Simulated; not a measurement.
Input:

P:
```yaml
crystal:
  lattice:
    - [1.65562, -5.08607, 0.00000]
    - [1.65562, 5.08607, 0.00000]
    - [0.00000, 0.00000, 4.12040]
  atoms:
    - { symbol: P, position: [0.39354, 0.60646, 0.57077] }
    - { symbol: P, position: [0.60646, 0.39354, 0.42923] }
    - { symbol: P, position: [0.89354, 0.10646, 0.92923] }
    - { symbol: P, position: [0.10646, 0.89354, 0.07077] }
```

This is the LDA-relaxed structure.

Question: All from DFT-LDA with PAW potentials, unless another level is named. Estimate the electronic character.

Answer: metallic (no gap).

Question: Predict the density of states at the Fermi level.

Answer: 0.03 states/eV per atom (mean over ±0.08 eV).

Space group Cmce (black phosphorus). The LDA relaxation kept the symmetry of its start. A crystal of weakly bound layers computed without a dispersion correction: the cell and the soft elastic constants depend strongly on that. The measured gap is 0.35 eV (temperature not stated; as given in arXiv:1807.05623), which this level misses.

Potentials: the later of the program's two PAW sets.
